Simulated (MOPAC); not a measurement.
A run for MOPAC: PM3 on C2H3N (SMILES CC#N).

```
PM3 1SCF PRECISE CHARGE=0 THREADS=1
C2H3N

C     -0.48847019 1     0.00867646 1     0.00601181 1
C      0.96558821 1    -0.01716290 1    -0.01190249 1
N      2.11466828 1    -0.03756535 1    -0.02603390 1
H     -0.88490570 1    -0.59502166 1    -0.81066839 1
H     -0.85956413 1    -0.39079570 1     0.95009407 1
H     -0.84731644 1     1.03186914 1    -0.10750110 1
```

Program output:

```
*******************************************************************************
 **                                                                           **
 **                              MOPAC v23.2.5                                **
 **                                                                           **
 *******************************************************************************
 ** MOPAC's Digital Object Identifier: https://doi.org/10.5281/zenodo.6511958 **
 **                                                                           **
 ** Please cite the open-source release paper for use of this MOPAC version:  **
 ** J. E. Moussa and J. J. P. Stewart (2026)                                  **
 ** MOPAC: An open-source semiempirical molecular orbital program             **
 ** J. Open Source Softw., 11(119), 8025, https://doi.org/10.21105/joss.08025 **
 *******************************************************************************

                              PM3 CALCULATION RESULTS

 *******************************************************************************
 *  PM3        - The PM3 Hamiltonian to be used
 *
 *
 *
 *                 CHARGE ON SYSTEM = 0
 *
 *
 *
 *  PRECISE    - TIGHTER CRITERIA TO BE USED
 *  1SCF       - DO 1 SCF AND THEN STOP
 *  THREADS=1  - MULTI-THREADING NOT USED
 *  T=         - A TIME OF 172800.0 SECONDS REQUESTED
 *  DUMP=N     - RESTART FILE WRITTEN EVERY 7200.0 SECONDS REQUESTED
 *******************************************************************************
PM3 1SCF PRECISE CHARGE=0 THREADS=1
 C2H3N

   ATOM   CHEMICAL          X               Y               Z
  NUMBER   SYMBOL      (ANGSTROMS)     (ANGSTROMS)     (ANGSTROMS)

     1       C         -0.48847019  *   0.00867646  *   0.00601181  *
     2       C          0.96558821  *  -0.01716290  *  -0.01190249  *
     3       N          2.11466828  *  -0.03756535  *  -0.02603390  *
     4       H         -0.88490570  *  -0.59502166  *  -0.81066839  *
     5       H         -0.85956413  *  -0.39079570  *   0.95009407  *
     6       H         -0.84731644  *   1.03186914  *  -0.10750110  *



          CARTESIAN COORDINATES

    NO.       ATOM           X           Y           Z

     1         C         -0.4885      0.0087      0.0060
     2         C          0.9656     -0.0172     -0.0119
     3         N          2.1147     -0.0376     -0.0260
     4         H         -0.8849     -0.5950     -0.8107
     5         H         -0.8596     -0.3908      0.9501
     6         H         -0.8473      1.0319     -0.1075

  H: (PM3): J. J. P. STEWART, J. COMP. CHEM. 10, 209 (1989).
  C: (PM3): J. J. P. STEWART, J. COMP. CHEM. 10, 209 (1989).
  N: (PM3): J. J. P. STEWART, J. COMP. CHEM. 10, 209 (1989).

           Empirical Formula: C2 H3 N  =     6 atoms



      MOLECULAR POINT GROUP   :   C3v


      RHF CALCULATION, NO. OF DOUBLY OCCUPIED LEVELS = 8


 -------------------------------------------------------------------------------
 PM3 1SCF PRECISE CHARGE=0 THREADS=1
 C2H3N



     1SCF WAS SPECIFIED, SO BFGS WAS NOT USED
     SCF FIELD WAS ACHIEVED


                              PM3 CALCULATION
                                                       MOPAC v23.2.5 Linux




          FINAL HEAT OF FORMATION =         23.56106 KCAL/MOL =      98.57949 KJ/MOL


          COSMO AREA              =         81.54 SQUARE ANGSTROMS
          COSMO VOLUME            =         62.95 CUBIC ANGSTROMS

          IONIZATION POTENTIAL    =         12.431240 EV
          HOMO LUMO ENERGIES (EV) =        -12.431  1.492
          NO. OF FILLED LEVELS    =          8
          MOLECULAR WEIGHT        =         41.0524         POINT GROUP:  C3v

          MOLECULAR DIMENSIONS (Angstroms)

            Atom       Atom       Distance
            H     4    N     3     3.15021
            H     6    H     5     1.77275
            H     5    N     3     1.45195


          SCF CALCULATIONS        =          1





   ATOM   CHEMICAL          X               Y               Z
  NUMBER   SYMBOL      (ANGSTROMS)     (ANGSTROMS)     (ANGSTROMS)

     1       C         -0.48847019  *   0.00867646  *   0.00601181  *
     2       C          0.96558821  *  -0.01716290  *  -0.01190249  *
     3       N          2.11466828  *  -0.03756535  *  -0.02603390  *
     4       H         -0.88490570  *  -0.59502166  *  -0.81066839  *
     5       H         -0.85956413  *  -0.39079570  *   0.95009407  *
     6       H         -0.84731644  *   1.03186914  *  -0.10750110  *

                             CARTESIAN COORDINATES

   1    C       -0.488470190     0.008676460     0.006011810
   2    C        0.965588210    -0.017162900    -0.011902490
   3    N        2.114668280    -0.037565350    -0.026033900
   4    H       -0.884905700    -0.595021660    -0.810668390
   5    H       -0.859564130    -0.390795700     0.950094070
   6    H       -0.847316440     1.031869140    -0.107501100


           Empirical Formula: C2 H3 N  =     6 atoms



      MOLECULAR POINT GROUP   :   C3v


                  EIGENVALUES
 -34.07106 -28.11892 -17.33997 -15.57395 -15.57394 -12.43937 -12.43937 -12.43124
   1.49200   1.49200   2.03822   3.42250   3.76577   3.76578   6.68333


              NET ATOMIC CHARGES AND DIPOLE CONTRIBUTIONS

  ATOM NO.   TYPE          CHARGE      No. of ELECS.   s-Pop       p-Pop
    1          C           0.049320        3.9507     1.09068     2.86000
    2          C          -0.161272        4.1613     1.28007     2.88120
    3          N          -0.066900        5.0669     1.74203     3.32487
    4          H           0.059618        0.9404     0.94038
    5          H           0.059617        0.9404     0.94038
    6          H           0.059617        0.9404     0.94038
 DIPOLE           X         Y         Z       TOTAL
 POINT-CHG.    -2.285     0.041     0.028     2.286
 HYBRID        -0.903     0.016     0.011     0.904
 SUM           -3.189     0.057     0.039     3.189


          ATOMIC ORBITAL ELECTRON POPULATIONS

     Atom    s        px        py        pz
    1  C   1.09068   0.82891   1.01553   1.01556
    2  C   1.28007   0.96872   0.95624   0.95624
    3  N   1.74203   1.19777   1.06356   1.06354
    4  H   0.94038
    5  H   0.94038
    6  H   0.94038

 **********************
 *                    *
 * JOB ENDED NORMALLY *
 *                    *
 **********************




 == MOPAC DONE ==
```

The run finished.

Cost: very roughly 0.020 core-seconds.
